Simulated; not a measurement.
# CO (triplet): one geometry, many settings

What do other methods and options give for CO (triplet) at this geometry, and how long do they take?

Program: an electronic-structure code, Gaussian basis. Level of theory: the settings change from run to run. These are calculated values, not measurements.

13 further runs of the same task are left out: 2 for a mislabelled method, 7 that didn't finish, 4 set aside as unsound or not needed.

### 1 What is computed

The geometry is a PBE0/def2-TZVP stationary point (not a proven minimum) of the parent state, kept for this charge and spin.

2 atoms, charge 0, spin multiplicity 3.

Atoms are counted from 1 here; the program's logs count them from 0.

Bond lengths: O1–C2 1.123 Å.

As a file:

```xyz
2

O     0.00000    0.00000    0.00000
C     0.00000    0.00000    1.12339
```

### 2 CCSD(T) on ROHF/cc-pVDZ

in.yaml

```yaml
crystal:
  periodic: [false, false, false]
  atoms:
    - {symbol: O, position_ang: [0.000000, 0.000000, 0.000000]}
    - {symbol: C, position_ang: [0.000000, 0.000000, 1.123387]}
basis:
  gaussian: {orbitals: cc-pVDZ}
magnetization: {spin_polarized: false, initial_magnetization: 2}
correlation: {method: ccsd_t, electrons: outside_noble_gas}
scf: {lower_state_search: full}
```

Launch:

```
> dft run in.yaml --threads 1 --pin off --events-out ev --progress --plain --max-ram 2176MiB
```

What it wrote, cut to the lines that bear on the results:

```text
Functional definition: HF
  name "HF"
  cite "Fock, Z. Phys. 61, 126 (1930) doi:10.1007/BF01340294"
  parent pbe
[...]
264 factors; integrals over basis functions are off by at most 6.0e-4 eV
[...]
mean field -3062.37303219 eV, -112.5401331820 hartree, gradient 2.7e-6 eV, S^2 2.000000; 13 other end points of the search recorded, 0 dependent functions left out
[...]
determinant -3062.37303219 eV, -112.5401331820 hartree, with singles and doubles -3069.64569529 eV, -112.8073986215 hartree
determinant -3060.53277635 eV, -112.4725050272 hartree, with singles and doubles -3067.13876402 eV, -112.7152705966 hartree
determinant -3059.75962476 eV, -112.4440922302 hartree, with singles and doubles -3066.37531762 eV, -112.6872144587 hartree
2 core orbitals not correlated: weight in the atoms' cores, before any rotation towards them, 1.000 or more for the frozen orbitals, at most 0.000 for the correlated occupied ones
reference -3062.37303219 eV, -112.5401331820 hartree; 6, 4 occupied and 20, 22 virtual orbitals, 264 factors
second order -6.88927466 eV of doubles, -0.10019465 eV of singles
cycle   1  -7.27435182 eV  change   -1.7e-3 eV  update   1.6e-3
[...]
cycle   7  -7.27598247 eV  change   -7.6e-6 eV  update   3.9e-6
perturbative correction -0.22679518 eV, -0.0083345692 hartree
Total energy: -3069.87580984 eV, -112.8158551750 hartree
```

Run time: 1.2 s. Hardware: 1 thread of Intel Xeon Platinum 8488C, shared host.

From the report: correlation -7.5028 eV; T1 0.031; largest double amplitude 0.10.

### 3 CCSD on ROHF/def2-SVP

in.yaml

```yaml
crystal:
  periodic: [false, false, false]
  atoms:
    - {symbol: O, position_ang: [0.000000, 0.000000, 0.000000]}
    - {symbol: C, position_ang: [0.000000, 0.000000, 1.123387]}
basis:
  gaussian: {orbitals: def2-SVP}
magnetization: {spin_polarized: false, initial_magnetization: 2}
hamiltonian: {pseudopotentials: {relativity: none}}
correlation: {method: ccsd, electrons: all}
```

The command is unchanged.

What it wrote, cut to the lines that bear on the results:

```text
Functional definition: HF
  name "HF"
  cite "Fock, Z. Phys. 61, 126 (1930) doi:10.1007/BF01340294"
  parent pbe
[...]
274 factors; integrals over basis functions are off by at most 9.6e-4 eV
[...]
mean field -3059.68487988 eV, -112.4413454067 hartree, gradient 2.5e-6 eV, S^2 2.000000; 8 other end points of the search recorded, 0 dependent functions left out
[...]
determinant -3059.68487988 eV, -112.4413454067 hartree, with singles and doubles -3067.04974861 eV, -112.7119993403 hartree
determinant -3057.72814252 eV, -112.3694366351 hartree, with singles and doubles -3064.41087152 eV, -112.6150223962 hartree
determinant -3056.96132692 eV, -112.3412566814 hartree, with singles and doubles -3063.65139559 eV, -112.5871121704 hartree
reference -3059.68487988 eV, -112.4413454067 hartree; 8, 6 occupied and 20, 22 virtual orbitals, 274 factors
second order -7.00493357 eV of doubles, -0.09773023 eV of singles
cycle   1  -7.36653185 eV  change   -1.7e-3 eV  update   1.5e-3
[...]
cycle   7  -7.36806366 eV  change   -5.5e-6 eV  update   5.4e-6
Total energy: -3067.05294354 eV, -112.7121167518 hartree
```

Wall time 1.1 s (1 thread of Intel Xeon Platinum 8488C, shared host).

From the report: correlation -7.3681 eV; T1 0.025; largest double amplitude 0.10.

### 4 MRCISD+Q(6,4)/cc-pVDZ

in.yaml

```yaml
crystal:
  periodic: [false, false, false]
  atoms:
    - {symbol: O, position_ang: [0.000000, 0.000000, 0.000000]}
    - {symbol: C, position_ang: [0.000000, 0.000000, 1.123387]}
basis:
  gaussian: {orbitals: cc-pVDZ}
magnetization: {spin_polarized: false, initial_magnetization: 2}
correlation: {method: fic_mrcisd_q, electrons: outside_noble_gas, active_space: {window: {electrons: 6, orbitals: 4}}}
accuracy: high
```

Same command.

What it wrote, cut to the lines that bear on the results:

```text
Functional definition: HF
  name "HF"
  cite "Fock, Z. Phys. 61, 126 (1930) doi:10.1007/BF01340294"
  parent pbe
[...]
519 factors; integrals over basis functions are off by at most 2.7e-9 eV
[...]
mean field -3062.37309452 eV, -112.5401354725 hartree, gradient 1.4e-8 eV, S^2 2.000000; 8 other end points of the search recorded, 0 dependent functions left out
reference -3062.37309452 eV, -112.5401354725 hartree; 8, 6 occupied and 20, 22 virtual orbitals, 519 factors
state -3062.40409125 eV, -112.5412745815 hartree
contracted CI cycle   1: correlation 0.00000000 eV, 0.0000000000 hartree, residual 2.78e1 eV
contracted CI cycle   2: correlation -6.43561026 eV, -0.2365043150 hartree, residual 5.24e0 eV
contracted CI cycle   3: correlation -6.76742780 eV, -0.2486983845 hartree, residual 1.37e0 eV
contracted CI cycle   4: correlation -6.79258284 eV, -0.2496228151 hartree, residual 3.71e-1 eV
[...]
contracted CI cycle   7: correlation -6.79474802 eV, -0.2497023841 hartree, residual 1.06e-2 eV
contracted CI cycle   8: correlation -6.79474947 eV, -0.2497024373 hartree, residual 3.21e-3 eV
contracted CI cycle   9: correlation -6.79474962 eV, -0.2497024428 hartree, residual 1.04e-3 eV
contracted CI cycle  10: correlation -6.79474964 eV, -0.2497024435 hartree, residual 4.35e-4 eV
contracted CI cycle  11: correlation -6.79474964 eV, -0.2497024436 hartree, residual 1.62e-4 eV
contracted CI cycle  12: correlation -6.79474964 eV, -0.2497024436 hartree, residual 5.13e-5 eV
contracted CI cycle  13: correlation -6.79474964 eV, -0.2497024436 hartree, residual 1.61e-5 eV
contracted CI cycle  14: correlation -6.79474964 eV, -0.2497024436 hartree, residual 4.79e-6 eV
contracted CI cycle  15: correlation -6.79474964 eV, -0.2497024436 hartree, residual 1.35e-6 eV
state -3062.40409125 eV, -112.5412745815 hartree; corrected -3069.74889613 eV, -112.8111911823 hartree
Total energy: -3069.74889613 eV, -112.8111911823 hartree
```

Wall time 2 s (1 thread of Intel Xeon Platinum 8488C, shared host).

From the report: 8 determinants; active occupations 2.00, 2.00, 1.00, 1.00.

### 5 CCSD(T) on ROHF/6-31G

in.yaml

```yaml
crystal:
  periodic: [false, false, false]
  atoms:
    - {symbol: O, position_ang: [0.000000, 0.000000, 0.000000]}
    - {symbol: C, position_ang: [0.000000, 0.000000, 1.123387]}
basis:
  gaussian: {orbitals: 6-31G}
magnetization: {spin_polarized: false, initial_magnetization: 2}
correlation: {method: ccsd_t, electrons: outside_noble_gas, diis_vectors: 12}
```

Same command.

What it wrote, cut to the lines that bear on the results:

```text
Functional definition: HF
  name "HF"
  cite "Fock, Z. Phys. 61, 126 (1930) doi:10.1007/BF01340294"
  parent pbe
[...]
205 factors; integrals over basis functions are off by at most 1.3e-4 eV
[...]
mean field -3060.47945294 eV, -112.4705454282 hartree, gradient 1.7e-6 eV, S^2 2.000000; 8 other end points of the search recorded, 0 dependent functions left out
[...]
determinant -3060.47945294 eV, -112.4705454282 hartree, with singles and doubles -3065.46274686 eV, -112.6536781017 hartree
determinant -3058.57008053 eV, -112.4003772863 hartree, with singles and doubles -3062.49597134 eV, -112.5446511124 hartree
determinant -3057.81739055 eV, -112.3727164398 hartree, with singles and doubles -3061.73906088 eV, -112.5168351660 hartree
2 core orbitals not correlated: weight in the atoms' cores, before any rotation towards them, 1.000 or more for the frozen orbitals, at most 0.000 for the correlated occupied ones
reference -3060.47945294 eV, -112.4705454282 hartree; 6, 4 occupied and 10, 12 virtual orbitals, 205 factors
second order -4.74174446 eV of doubles, -0.07050043 eV of singles
cycle   1  -4.98439441 eV  change   -1.1e-3 eV  update   1.5e-3
[...]
cycle   9  -4.98622092 eV  change   -3.5e-7 eV  update   1.0e-6
perturbative correction -0.13981470 eV, -0.0051380955 hartree
Total energy: -3065.60548857 eV, -112.6589237629 hartree
```

It took 0.69 s on 1 thread of Intel Xeon Platinum 8488C, shared host.

From the report: correlation -5.1260 eV; T1 0.030; largest double amplitude 0.11.

### 6 HF/6-31G

in.yaml

```yaml
crystal:
  periodic: [false, false, false]
  atoms:
    - {symbol: O, position_ang: [0.000000, 0.000000, 0.000000]}
    - {symbol: C, position_ang: [0.000000, 0.000000, 1.123387]}
basis:
  gaussian: {orbitals: 6-31G, fitting: {mean_field: def2-universal-jkfit}}
magnetization: {spin_polarized: false, initial_magnetization: 2}
hamiltonian: {xc: hf}
output: {forces: true, orbitals: {seedname: orbitals}}
```

Launched as before.

What it wrote:

```text
Functional definition: HF
  name "HF"
  cite "Fock, Z. Phys. 61, 126 (1930) doi:10.1007/BF01340294"
  parent pbe
  exchange = exact_x
  correlation = 0
152 factors; integrals over basis functions are off by at most 3.8e-3 eV
mean field evaluation 1: about -3058.4750 eV, gradient 2.3e1 eV
mean field evaluation 2: about -3059.0702 eV, gradient 2.1e1 eV
mean field evaluation 4: about -3060.4365 eV, gradient 2.0e0 eV
mean field evaluation 8: about -3060.4782 eV, gradient 1.1e-5 eV
mean field evaluation 16: about -3060.2495 eV, gradient 6.7e0 eV
mean field -3060.47824442 eV, -112.4705010157 hartree, gradient 1.1e-5 eV, S^2 2.000000; 0 other end points of the search recorded, 0 dependent functions left out
the calculation of the forces begins
reference -3060.47824442 eV, -112.4705010157 hartree; 8, 6 occupied and 10, 12 virtual orbitals, 152 factors
Total energy: -3060.47824442 eV, -112.4705010157 hartree
Atom 0 at     0.000000     0.000000     0.000000 Å, force    -0.000000    -0.000000    -9.705907 eV/Å
Atom 1 at     0.000000     0.000000     1.123387 Å, force     0.000000     0.000000     9.705907 eV/Å
Dipole moment:    -0.000000    -0.000000     0.488071 e Å
```

Wall time 0.12 s (1 thread of Intel Xeon Platinum 8488C, shared host).

### 7 CCSD(T) on ROHF/cc-pVDZ

in.yaml

```yaml
crystal:
  periodic: [false, false, false]
  atoms:
    - {symbol: O, position_ang: [0.000000, 0.000000, 0.000000]}
    - {symbol: C, position_ang: [0.000000, 0.000000, 1.123387]}
basis:
  gaussian: {orbitals: cc-pVDZ}
magnetization: {spin_polarized: false, initial_magnetization: 2}
correlation: {method: ccsd_t, electrons: outside_noble_gas}
scf: {lower_state_search: off}
```

Launched as before.

What it wrote, cut to the lines that bear on the results:

```text
Functional definition: HF
  name "HF"
  cite "Fock, Z. Phys. 61, 126 (1930) doi:10.1007/BF01340294"
  parent pbe
[...]
264 factors; integrals over basis functions are off by at most 6.0e-4 eV
[...]
mean field -3062.37303219 eV, -112.5401331820 hartree, gradient 2.7e-6 eV, S^2 2.000000; 0 other end points of the search recorded, 0 dependent functions left out
2 core orbitals not correlated: weight in the atoms' cores, before any rotation towards them, 1.000 or more for the frozen orbitals, at most 0.000 for the correlated occupied ones
reference -3062.37303219 eV, -112.5401331820 hartree; 6, 4 occupied and 20, 22 virtual orbitals, 264 factors
second order -6.88927466 eV of doubles, -0.10019465 eV of singles
cycle   1  -6.94015731 eV  change    5.2e-2 eV  update   8.3e-2
[...]
cycle  11  -7.27597651 eV  change   -3.0e-6 eV  update   4.9e-6
perturbative correction -0.22679448 eV, -0.0083345435 hartree
Total energy: -3069.87580318 eV, -112.8158549305 hartree
Checks for a lower state left out: stability, starts, cluster_reference, orbital_swaps, neighbouring_geometries, increment
```

Run time: 0.51 s. Hardware: 1 thread of Intel Xeon Platinum 8488C, shared host.

From the report: correlation -7.5028 eV; T1 0.031; largest double amplitude 0.10.

### 8 CCSDTQ/STO-3G

in.yaml

```yaml
crystal:
  periodic: [false, false, false]
  atoms:
    - {symbol: O, position_ang: [0.000000, 0.000000, 0.000000]}
    - {symbol: C, position_ang: [0.000000, 0.000000, 1.123387]}
basis:
  gaussian: {orbitals: STO-3G}
magnetization: {spin_polarized: false, initial_magnetization: 2}
hamiltonian: {xc: {name: PBE0}, pseudopotentials: {relativity: scalar}}
correlation: {method: ccsdtq, electrons: valence}
accuracy: high
```

Same command.

What it wrote, cut to the lines that bear on the results:

```text
Functional definition: PBE0
  name "PBE0"
  cite "Adamo & Barone, J. Chem. Phys. 110, 6158 (1999) doi:10.1063/1.478522"
  cite "Perdew, Burke & Ernzerhof, Phys. Rev. Lett. 77, 3865 (1996) doi:10.1103/PhysRevLett.77.3865"
  parent pbe
[...]
149 factors; integrals over basis functions are off by at most 2.2e-8 eV
[...]
mean field -3033.42622052 eV, -111.4763574740 hartree, gradient 2.3e-8 eV, S^2 2.000000; 0 other end points of the search recorded, 0 dependent functions left out
[...]
2 core orbitals not correlated: weight in the atoms' cores, before any rotation towards them, 1.000 or more for the frozen orbitals, at most 0.000 for the correlated occupied ones
reference -3022.03346594 eV, -111.0576814655 hartree; 6, 4 occupied and 2, 4 virtual orbitals, 149 factors
second order -2.66326873 eV of doubles, -0.17134665 eV of singles
cycle   1  -2.72943318 eV  change    8.5e-2 eV  update   9.9e-2
[...]
cycle  25  -3.15154775 eV  change   4.2e-10 eV  update  2.7e-10
Total energy: -3025.18501369 eV, -111.1734987092 hartree
Relativity: scalar
```

It took 34 s on 1 thread of Intel Xeon Platinum 8488C, shared host.

From the report: correlation -3.1515 eV; T1 0.023; largest double amplitude 0.15. The orbitals are Kohn-Sham ones, so correlation energy and T1 don't compare with those on Hartree-Fock orbitals.

### 9 The runs in one table

Where basis and cores are those of an earlier UCCSDT(Q)/cc-pVDZ run (-3069.9224 eV), and the state is the same kind, the miss against it is given.

| level | correlated | functions | energy (eV) | from UCCSDT(Q) (meV) | time |
| --- | --- | --- | --- | --- | --- |
| CCSD(T) on ROHF/cc-pVDZ | outside noble gas | 28 | -3069.8758 | 46.6 | 1.2 s |
| CCSD on ROHF/def2-SVP | all | 28 | -3067.0529 |  | 1.1 s |
| MRCISD+Q(6,4)/cc-pVDZ | outside noble gas | 28 | -3069.7489 | 173.5 | 2 s |
| CCSD(T) on ROHF/6-31G | outside noble gas | 18 | -3065.6055 |  | 0.69 s |
| HF/6-31G |  | 18 | -3060.4782 |  | 0.12 s |
| CCSD(T) on ROHF/cc-pVDZ | outside noble gas | 28 | -3069.8758 | 46.6 | 0.51 s |
| CCSDTQ/STO-3G (on PBE0 orbitals, relativity set) | valence | 10 | -3025.1850 |  | 34 s |

### 10 Results

| quantity | value |
| --- | --- |
| runs | 7 |
| quickest | HF/6-31G, 0.12 s |
| slowest | CCSDTQ/STO-3G (on PBE0 orbitals, relativity set), 34 s |

In words: Total energies in different bases, with other cores or another treatment of relativity can't be set against each other. CCSDTQ/STO-3G (on PBE0 orbitals, relativity set) took 283 times as long as HF/6-31G; the jobs differ in more than the method. Among the correlated runs with a miss given, it spans +47 to +173 meV.
